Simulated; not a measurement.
**AlSiH₅ (singlet): trial inputs and their diagnosis at distance Al1–H4 along a hydrogen transfer = 1.842 Å**

2 inputs are run for AlSiH₅ (singlet) as typed; the log has to tell whether the result can be used and what must change.

The runs use an electronic-structure code, Gaussian basis; the settings change from run to run.

### Step 1. The geometry

The geometry derives from fragments relaxed apart (PBE0/def2-TZVP) and kept rigid, so it is no stationary point. A hydrogen atom is moved between rigid fragments.

7 atoms, charge 0, spin multiplicity 1.

Atoms are counted from 1 here; the program's logs count them from 0.

Bond lengths: Al1–H2 1.586 Å, Al1–H3 1.586 Å, Al1–H4 1.842 Å, Si5–H6 1.526 Å, Si5–H7 1.526 Å. Angles: H2–Al1–H3 120.0°, H2–Al1–H4 120.0°, H3–Al1–H4 120.0°, H6–Si5–H7 91.2°.

### Step 2. Try 1

The input, in.yaml:

```yaml
crystal:
  periodic: [false, false, false]
  atoms:
    - {symbol: Al, position_ang: [-1.988960, 0.029322, 0.000000]}
    - {symbol: H, position_ang: [-2.781883, 1.402706, 0.000000]}
    - {symbol: H, position_ang: [-2.781884, -1.344062, 0.000000]}
    - {symbol: H, position_ang: [-0.146960, 0.029322, 0.000000]}
    - {symbol: Si, position_ang: [1.933040, 0.029322, 0.000000]}
    - {symbol: H, position_ang: [2.545221, -0.844962, 1.090012]}
    - {symbol: H, position_ang: [2.545221, -0.844962, -1.090012]}
basis:
  gaussian: {orbitals: def2-TZVP}
correlation: {active_space: {ras: {orbitals: [6, 0, 88], electrons: 12, max_holes: 2, max_particles: 2}, fixed_orbitals: true}}
output: {forces: true}
```

Command:

```
> dft run in.yaml --threads 1 --pin off --events-out ev --progress --plain --max-ram 2393MiB
```

Output:

```text
Functional definition: HF
  name "HF"
  cite "Fock, Z. Phys. 61, 126 (1930) doi:10.1007/BF01340294"
  parent pbe
  exchange = exact_x
  correlation = 0
699 factors; integrals over basis functions are off by at most 1.1e-3 eV
mean field evaluation 1: about -14520.0491 eV, gradient 1.3e1 eV
mean field evaluation 2: about -14520.0556 eV, gradient 1.3e1 eV
mean field evaluation 4: about -14521.2341 eV, gradient 1.2e0 eV
mean field evaluation 8: about -14521.2431 eV, gradient 2.5e-3 eV
mean field -14521.24306570 eV, -533.6458398124 hartree, gradient 4.0e-6 eV, S^2 0.000000; 0 other end points of the search recorded, 0 dependent functions left out
reference -14521.24306570 eV, -533.6458398124 hartree; 16, 16 occupied and 88, 88 virtual orbitals, 699 factors
Error: with the densities for the forces the run needs 6.08 GiB of the host's memory, and 2.33 GiB are given
refused for memory
```

Run time: 0.66 s. Hardware: 1 thread of AMD EPYC 9B14, shared host.

**Diagnosis.** The program refused it for memory. The method needs more than --max-ram allows. Cure: a smaller space or basis, or more memory.

### Step 3. Try 2

The input, in.yaml:

```yaml
crystal:
  periodic: [false, false, false]
  atoms:
    - {symbol: Al, position_ang: [-1.988960, 0.029322, 0.000000]}
    - {symbol: H, position_ang: [-2.781883, 1.402706, 0.000000]}
    - {symbol: H, position_ang: [-2.781884, -1.344062, 0.000000]}
    - {symbol: H, position_ang: [-0.146960, 0.029322, 0.000000]}
    - {symbol: Si, position_ang: [1.933040, 0.029322, 0.000000]}
    - {symbol: H, position_ang: [2.545221, -0.844962, 1.090012]}
    - {symbol: H, position_ang: [2.545221, -0.844962, -1.090012]}
basis:
  gaussian: {orbitals: cc-pVDZ, point_charges: [{charge: 0.50, position_ang: [7.070, -0.164, 0.993]}]}
correlation: {active_space: {ras: {orbitals: [16, 0, 45], electrons: 33, max_holes: 2, max_particles: 2}, fixed_orbitals: true}}
scf: {lower_state_search: light}
output: {forces: true}
```

Same command.

Output:

```text
Functional definition: HF
  name "HF"
  cite "Fock, Z. Phys. 61, 126 (1930) doi:10.1007/BF01340294"
  parent pbe
  exchange = exact_x
  correlation = 0
579 factors; integrals over basis functions are off by at most 1.6e-3 eV
mean field evaluation 1: about -14519.7748 eV, gradient 1.2e1 eV
mean field evaluation 2: about -14519.7769 eV, gradient 1.2e1 eV
mean field evaluation 4: about -14520.8631 eV, gradient 8.9e-1 eV
mean field evaluation 8: about -14520.8714 eV, gradient 8.4e-4 eV
mean field -14520.87143039 eV, -533.6321824667 hartree, gradient 2.2e-6 eV, S^2 0.000000; 0 other end points of the search recorded, 0 dependent functions left out
reference -14520.87143039 eV, -533.6321824667 hartree; 16, 16 occupied and 45, 45 virtual orbitals, 579 factors
Error: 33 electrons in 61 orbitals form no window around the highest filled level of the reference
```

Run time: 0.3 s. Hardware: 1 thread of AMD EPYC 9B14, shared host.

Diagnosis: The run stopped with an error. The electron count of the restricted space is wrong. To mend it, count the correlated electrons again.

### Step 4. Summary

| try | level | ended | cause | time |
| --- | --- | --- | --- | --- |
| 1 | CISD/def2-TZVP | out of memory | the method needs more than --max-ram allows | 0.66 s |
| 2 | CISD/cc-pVDZ | stopped by an error | the electron count of the restricted space is wrong | 0.3 s |

1 out of memory, 1 stopped by an error.
